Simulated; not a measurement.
**B2H (doublet): one geometry, many settings at distance B1–B2 = 4.182 Å**

What do other methods and options give for B2H (doublet) at this geometry, and how long do they take?

Method: the settings change from run to run; program: unnamed code, Gaussian basis.

13 further runs of the same task are left out: 10 that didn't finish, 3 set aside as unsound or not needed.

## 1. The system

The geometry derives from a PBE0/def2-TZVP stationary point (not a proven minimum). One bond is set to the value named and the two fragments are kept rigid.

3 atoms, charge 0, spin multiplicity 2.

Atoms are counted from 1 here; the program's logs count them from 0.

Bond lengths: B1–H3 1.177 Å.

## 2. BCCD(T) on ROHF/6-31G

The input, in.yaml:

```yaml
crystal:
  periodic: [false, false, false]
  atoms:
    - {symbol: B, position_ang: [0.000000, 0.000000, 1.001519]}
    - {symbol: B, position_ang: [0.000000, 0.000000, -3.180481]}
    - {symbol: H, position_ang: [0.000000, 0.000000, 2.178963]}
basis:
  gaussian: {orbitals: 6-31G}
magnetization: {spin_polarized: false, initial_magnetization: 1}
correlation: {method: bccd_t, electrons: outside_noble_gas}
accuracy: high
```

The run is started by

```console
dft run in.yaml --threads 1 --pin off --events-out ev --progress --plain --max-ram 2393MiB
```

Standard output, shortened:

```text
Functional definition: HF
  name "HF"
  cite "Fock, Z. Phys. 61, 126 (1930) doi:10.1007/BF01340294"
  parent pbe
[...]
449 factors; integrals over basis functions are off by at most 6.0e-9 eV
[...]
mean field -1350.47244282 eV, -49.6289468904 hartree, gradient 4.8e-8 eV, S^2 0.750000; 12 other end points of the search recorded, 0 dependent functions left out
[...]
determinant -1350.47244282 eV, -49.6289468904 hartree, with singles and doubles -1353.25748080 eV, -49.7312951484 hartree
determinant -1350.36743555 eV, -49.6250879446 hartree, with singles and doubles -1353.17562422 eV, -49.7282869747 hartree
determinant -1346.59962936 eV, -49.4866236209 hartree, with singles and doubles -1351.27165137 eV, -49.6583172632 hartree
determinant -1350.47244282 eV, -49.6289468904 hartree, with singles and doubles -1353.25544155 eV, -49.7312202073 hartree
determinant -1350.36743555 eV, -49.6250879446 hartree, with singles and doubles -1353.17612256 eV, -49.7283052882 hartree
2 core orbitals not correlated: weight in the atoms' cores, before any rotation towards them, 1.000 or more for the frozen orbitals, at most 0.000 for the correlated occupied ones
reference -1350.47244282 eV, -49.6289468904 hartree; 4, 3 occupied and 14, 15 virtual orbitals, 449 factors
second order -1.64004248 eV of doubles, -0.00239884 eV of singles
cycle   1  -2.78417313 eV  change   -1.2e-3 eV  update   1.2e-3
[...]
cycle  29  -2.78340521 eV  change  -3.5e-10 eV  update  6.4e-10
perturbative correction -0.02906273 eV, -0.0010680355 hartree
Total energy: -1353.28491075 eV, -49.7323031806 hartree
```

Wall time 1.5 s (1 thread of Arm Neoverse V1, shared host).

From the report: correlation -2.8125 eV; largest double amplitude 0.15.

## 3. CCSDT on ROHF/def2-SVP

Edit in.yaml of step 2 so:

```diff
@@ -7,5 +7,5 @@
 basis:
-  gaussian: {orbitals: 6-31G}
+  gaussian: {orbitals: def2-SVP}
 magnetization: {spin_polarized: false, initial_magnetization: 1}
-correlation: {method: bccd_t, electrons: outside_noble_gas}
-accuracy: high
+correlation: {method: ccsdt, electrons: all}
+scf: {omitted_lower_state_checks: [cluster_reference]}
```

The command is unchanged.

Standard output, shortened:

```text
Functional definition: HF
  name "HF"
  cite "Fock, Z. Phys. 61, 126 (1930) doi:10.1007/BF01340294"
  parent pbe
[...]
543 factors; integrals over basis functions are off by at most 1.8e-7 eV
[...]
mean field -1349.60270155 eV, -49.5969844883 hartree, gradient 3.2e-6 eV, S^2 0.750000; 11 other end points of the search recorded, 0 dependent functions left out
reference -1349.60270155 eV, -49.5969844883 hartree; 6, 5 occupied and 27, 28 virtual orbitals, 543 factors
second order -2.69866966 eV of doubles, -0.05529129 eV of singles
cycle   1  -3.50450540 eV  change   -7.5e-1 eV  update   9.0e-2
[...]
cycle  33  -4.10731763 eV  change   -5.0e-8 eV  update   1.2e-7
Total energy: -1353.71001918 eV, -49.7479256272 hartree
Checks for a lower state left out: cluster_reference
```

It took 9.5 s on 1 thread of Arm Neoverse V1, shared host.

From the report: correlation -4.1073 eV; T1 0.013; largest double amplitude 0.14.

## 4. BCCD(T)/6-31++G**

The input, in.yaml:

```yaml
crystal:
  periodic: [false, false, false]
  atoms:
    - {symbol: B, position_ang: [0.000000, 0.000000, 1.001519]}
    - {symbol: B, position_ang: [0.000000, 0.000000, -3.180481]}
    - {symbol: H, position_ang: [0.000000, 0.000000, 2.178963]}
basis:
  gaussian: {orbitals: "6-31++G**"}
magnetization: {spin_polarized: true, initial_magnetization: 1}
hamiltonian: {xc: {name: PBE}}
correlation: {method: bccd_t, electrons: outside_noble_gas, diis_vectors: 12}
scf: {omitted_lower_state_checks: [cluster_reference]}
```

The command is unchanged.

Standard output, shortened:

```text
Functional definition: PBE
  name "PBE"
  cite "Perdew, Burke & Ernzerhof, Phys. Rev. Lett. 77, 3865 (1996) doi:10.1103/PhysRevLett.77.3865"
  parent pbe
[...]
385 factors; integrals over basis functions are off by at most 1.5e-3 eV
[...]
mean field -1356.27709836 eV, -49.8422640472 hartree, gradient 8.1e-8 eV, S^2 0.895944; 17 other end points of the search recorded, 0 dependent functions left out
2 core orbitals not correlated: weight in the atoms' cores, before any rotation towards them, 1.000 or more for the frozen orbitals, at most 0.000 for the correlated occupied ones
reference -1350.72543951 eV, -49.6382443474 hartree; 4, 3 occupied and 38, 39 virtual orbitals, 385 factors
second order -2.69372729 eV of doubles, -0.23531342 eV of singles
cycle   1  -3.60040115 eV  change   -6.7e-1 eV  update   8.5e-2
[...]
cycle  20  -4.13558450 eV  change    2.6e-6 eV  update   2.3e-6
perturbative correction -0.06439433 eV, -0.0023664478 hartree
Total energy: -1354.92541833 eV, -49.7925907223 hartree
Checks for a lower state left out: cluster_reference
```

Run time: 14 s. Hardware: 1 thread of Arm Neoverse V1, shared host.

From the report: ⟨S²⟩ of the determinant 0.896 (pure doublet: 0.75); correlation -4.2000 eV; largest double amplitude 0.07.

## 5. MP2 on UHF/STO-3G

The input, in.yaml:

```yaml
crystal:
  periodic: [false, false, false]
  atoms:
    - {symbol: B, position_ang: [0.000000, 0.000000, 1.001519]}
    - {symbol: B, position_ang: [0.000000, 0.000000, -3.180481]}
    - {symbol: H, position_ang: [0.000000, 0.000000, 2.178963]}
basis:
  gaussian: {orbitals: STO-3G}
magnetization: {spin_polarized: true, initial_magnetization: 1}
correlation: {method: mp2, electrons: outside_noble_gas}
accuracy: high
```

Launched as before.

Standard output, shortened:

```text
Functional definition: HF
  name "HF"
  cite "Fock, Z. Phys. 61, 126 (1930) doi:10.1007/BF01340294"
  parent pbe
[...]
155 factors; integrals over basis functions are off by at most 1.4e-8 eV
[...]
mean field -1331.00582127 eV, -48.9135617437 hartree, gradient 4.7e-10 eV, S^2 1.285782; 23 other end points of the search recorded, 0 dependent functions left out
2 core orbitals not correlated: weight in the atoms' cores, before any rotation towards them, 1.000 or more for the frozen orbitals, at most 0.000 for the correlated occupied ones
reference -1331.00582127 eV, -48.9135617437 hartree; 4, 3 occupied and 5, 6 virtual orbitals, 155 factors
second order -0.98776499 eV of doubles, -0.00000000 eV of singles
Total energy: -1331.99358627 eV, -48.9498614376 hartree
```

Run time: 0.39 s. Hardware: 1 thread of Arm Neoverse V1, shared host.

From the report: ⟨S²⟩ of the determinant 1.286 (pure doublet: 0.75). The determinant is far from a pure spin state, so its energy mixes those of several spin states (harmless only where they are near-degenerate, as at dissociation).

## 6. CCSDT(Q) on UHF/6-31G

Edit in.yaml of step 5 so:

```diff
@@ -7,5 +7,6 @@
 basis:
-  gaussian: {orbitals: STO-3G}
+  gaussian: {orbitals: 6-31G, fitting: {mean_field: def2-universal-jkfit}, point_charges: [{charge: 1.00, position_ang: [2.539, 0.090, -0.136]}]}
 magnetization: {spin_polarized: true, initial_magnetization: 1}
-correlation: {method: mp2, electrons: outside_noble_gas}
+correlation: {method: ccsdt_q, electrons: outside_noble_gas, diis_vectors: 4}
 accuracy: high
+output: {forces: true}
```

Same command.

Standard output, shortened:

```text
Functional definition: HF
  name "HF"
  cite "Fock, Z. Phys. 61, 126 (1930) doi:10.1007/BF01340294"
  parent pbe
[...]
168 factors; integrals over basis functions are off by at most 4.8e-2 eV
[...]
mean field -1351.26885577 eV, -49.6582145267 hartree, gradient 2.6e-8 eV, S^2 1.150522; 48 other end points of the search recorded, 0 dependent functions left out
determinant -1351.26885577 eV, -49.6582145267 hartree, with singles and doubles -1353.77219065 eV, -49.7502103867 hartree
determinant -1351.26552044 eV, -49.6580919554 hartree, with singles and doubles -1353.76989470 eV, -49.7501260121 hartree
determinant -1351.11958028 eV, -49.6527287537 hartree, with singles and doubles -1353.63045555 eV, -49.7450017178 hartree
determinant -1351.08949481 eV, -49.6516231330 hartree, with singles and doubles -1353.59421955 eV, -49.7436700694 hartree
[...]
determinant -1351.14996999 eV, -49.6538455547 hartree, with singles and doubles -1353.83134591 eV, -49.7523843023 hartree
2 core orbitals not correlated: weight in the atoms' cores, before any rotation towards them, 1.000 or more for the frozen orbitals, at most 0.000 for the correlated occupied ones
reference -1351.26885577 eV, -49.6582145267 hartree; 4, 3 occupied and 14, 15 virtual orbitals, 168 factors
second order -1.42681585 eV of doubles, -0.00000000 eV of singles
cycle   1  -1.95006171 eV  change   -5.2e-1 eV  update   8.1e-2
[...]
cycle 189  -2.60090201 eV  change   9.2e-12 eV  update  8.6e-10
perturbative correction -0.00083960 eV, -0.0000308547 hartree
[...]
Total energy: -1353.87059738 eV, -49.7538267673 hartree
Atom 0 at     0.000000     0.000000     1.001519 Å, force     1.434320     0.050842    -1.232276 eV/Å
Atom 1 at     0.000000     0.000000    -3.180481 Å, force     0.103845     0.003681     0.083902 eV/Å
Atom 2 at     0.000000     0.000000     2.178963 Å, force    -0.790106    -0.028007     1.350681 eV/Å
Dipole moment:    -0.354634    -0.012571     0.296938 e Å
```

Run time: 21 s. Hardware: 1 thread of Arm Neoverse V1, shared host.

From the report: ⟨S²⟩ of the determinant 1.151 (pure doublet: 0.75); correlation -2.6017 eV; T1 0.113; largest double amplitude 0.14.

## 7. CCSDT on UHF/6-31G

The input, in.yaml:

```yaml
crystal:
  periodic: [false, false, false]
  atoms:
    - {symbol: B, position_ang: [0.000000, 0.000000, 1.001519]}
    - {symbol: B, position_ang: [0.000000, 0.000000, -3.180481]}
    - {symbol: H, position_ang: [0.000000, 0.000000, 2.178963]}
basis:
  gaussian: {orbitals: 6-31G}
magnetization: {spin_polarized: true, initial_magnetization: 1}
hamiltonian: {pseudopotentials: {relativity: none}}
correlation: {method: ccsdt, electrons: outside_noble_gas}
```

Launched as before.

Standard output, shortened:

```text
Functional definition: HF
  name "HF"
  cite "Fock, Z. Phys. 61, 126 (1930) doi:10.1007/BF01340294"
  parent pbe
[...]
438 factors; integrals over basis functions are off by at most 8.3e-8 eV
[...]
mean field -1350.65698043 eV, -49.6357285228 hartree, gradient 4.7e-10 eV, S^2 1.221118; 41 other end points of the search recorded, 0 dependent functions left out
determinant -1350.65698043 eV, -49.6357285228 hartree, with singles and doubles -1353.17273494 eV, -49.7281807955 hartree
determinant -1350.65521770 eV, -49.6356637435 hartree, with singles and doubles -1353.17367701 eV, -49.7282154160 hartree
determinant -1350.58407799 eV, -49.6330494075 hartree, with singles and doubles -1353.07180738 eV, -49.7244717761 hartree
determinant -1350.37190817 eV, -49.6252523103 hartree, with singles and doubles -1353.17564267 eV, -49.7282876528 hartree
[...]
determinant -1350.65521770 eV, -49.6356637435 hartree, with singles and doubles -1353.25495224 eV, -49.7312022256 hartree
determinant -1350.58407799 eV, -49.6330494075 hartree, with singles and doubles -1353.17551234 eV, -49.7282828630 hartree
determinant -1350.37190817 eV, -49.6252523103 hartree, with singles and doubles -1353.17614895 eV, -49.7283062580 hartree
determinant -1350.47698892 eV, -49.6291139564 hartree, with singles and doubles -1353.25743997 eV, -49.7312936481 hartree
2 core orbitals not correlated: weight in the atoms' cores, before any rotation towards them, 1.000 or more for the frozen orbitals, at most 0.000 for the correlated occupied ones
reference -1350.65698043 eV, -49.6357285228 hartree; 4, 3 occupied and 14, 15 virtual orbitals, 438 factors
second order -1.41070235 eV of doubles, -0.00000000 eV of singles
cycle   1  -1.93454663 eV  change   -5.2e-1 eV  update   8.2e-2
[...]
cycle  43  -2.63970440 eV  change   -3.6e-7 eV  update   3.2e-7
Total energy: -1353.29668483 eV, -49.7327358702 hartree
```

Run time: 4.4 s. Hardware: 1 thread of Arm Neoverse V1, shared host.

From the report: ⟨S²⟩ of the determinant 1.221 (pure doublet: 0.75); correlation -2.6397 eV; T1 0.122; largest double amplitude 0.15.

## 8. All runs side by side

Where basis and cores are those of an earlier FCI/6-31G run (-1353.2989 eV), and the state is the same kind, the miss against it is given.

```
                                        level         correlated  functions  energy (eV)  from FCI (meV)    time
                        BCCD(T) on ROHF/6-31G  outside noble gas         20   -1353.2849            14.0   1.5 s
                       CCSDT on ROHF/def2-SVP                all         33   -1353.7100                   9.5 s
          BCCD(T)/6-31++G** (on PBE orbitals)  outside noble gas         44   -1354.9254                    14 s
                            MP2 on UHF/STO-3G  outside noble gas         11   -1331.9936                  0.39 s
CCSDT(Q) on UHF/6-31G (beside a point charge)  outside noble gas         20   -1353.8706                    21 s
                           CCSDT on UHF/6-31G  outside noble gas         20   -1353.2967                   4.4 s
```

## 9. What came out

```
quantity                                                value
    runs                                                    6
quickest                            MP2 on UHF/STO-3G, 0.39 s
 slowest  CCSDT(Q) on UHF/6-31G (beside a point charge), 21 s
```

Total energies in different bases, with other cores or another treatment of relativity can't be set against each other. CCSDT(Q) on UHF/6-31G (beside a point charge) took 54 times as long as MP2 on UHF/STO-3G; the jobs differ in more than the method.
